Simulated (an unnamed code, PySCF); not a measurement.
For grey tin (α-Sn), r²SCAN+SOC (unnamed code, PAW) gives:

```
Property              Result
------------------  --------
lattice constant a   6.564 Å
bulk modulus B0     42.4 GPa
```

Problem. What does MP2 in PySCF (GTH pseudopotentials, Gaussian basis) give for the same quantities?

Solution. 
- lattice constant a: 6.444 Å (drops by 1.8 %)
- bulk modulus: 47.3 GPa (rises by 12 %)

For comparison: lattice constant a 6.477 Å (measured, static lattice: zero-point anharmonic expansion removed; as tabulated in Mejia-Rodriguez and Trickey (2018), arXiv:1807.09216); bulk modulus 42.8 GPa (measured, 0 K value with the zero-point phonon effect removed; as tabulated in Mejia-Rodriguez and Trickey (2018), arXiv:1807.09216).

Changes are worked out from the printed values.

Unless a cell is named, each level is at its own relaxed cell (r²SCAN+SOC 35.36, MP2 33.45 Å³/atom).

The unnamed code's density-functional and Hartree–Fock values are scalar-relativistic unless marked +SOC, with PAW data made under PBE.
